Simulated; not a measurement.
According to PBE in a plane-wave PAW code, PtS in the tetragonal phase (P4_2/mmc; Pt on 2c, S on 2e) relaxes to a = 3.532 Å, c = 6.111 Å. Pt has 4 nearest neighbours from 2.34 Å (square planar); S has 4 nearest neighbours from 2.34 Å (tetrahedral). Its formation energy from the elements is -0.44 eV/atom, with no fitted shifts.

The Kohn–Sham gap is 0.41 eV (direct). The valence maximum lies at M and the conduction minimum at M.

Measured, for comparison: gap (eV) 0.80 [room temperature; as given in M. J. van Setten, M. Giantomassi, X. Gonze et al., Physical review. B. (2017), arXiv:1709.07349] against 0.41 (no spin–orbit coupling). The calculation is for a static lattice.

The first step of the workflow began from a Materials Project structure, measured or hypothetical; the Crystallography Open Database files this formula in space group No. 131, but the cells were not matched. Its standing as an ambient phase is unchecked. Symmetry was held in the PBE relaxation; whether a distortion lowers the energy is not shown. The run is not spin-polarised. The references are the lowest solids computed at this level, not always the standard phases. Spin–orbit coupling is left out wherever it is not named.

Potentials: the earlier of the program's two PAW sets.
